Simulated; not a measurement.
Q: Te (trigonal Se type, P3_121) is relaxed with LDA (plane waves, PAW). What lattice parameters of the conventional cell result?

A: a = 4.278 Å, c = 5.927 Å.

Q: Give the free coordinates with the occupied sites.

A: In one choice of origin and axes:

```
atom  site  symmetry       x       y       z
----  ----  --------  ------  ------  ------
Te      3a       .2.  0.7137  0.7137  0.0000
```

Q: Is it a metal or does it have a gap at this level?

A: No gap at this level.

Measured, for comparison: gap (eV) 0.33 [compiled measured gap; temperature not stated; as given in Manish Kothakonda, Aaron D. Kaplan, Eric B. Isaacs et al., ACS Materials Au (2022), arXiv:2208.02841] against 0.00 (no spin–orbit coupling). The calculation is for a static lattice.

The cell was relaxed with LDA under the symmetry of its start. A crystal of weakly bound chains computed without a dispersion correction: the cell and the soft elastic constants depend strongly on that. Spin–orbit coupling is left out wherever it is not named.

Potentials: the later of the program's two PAW sets.
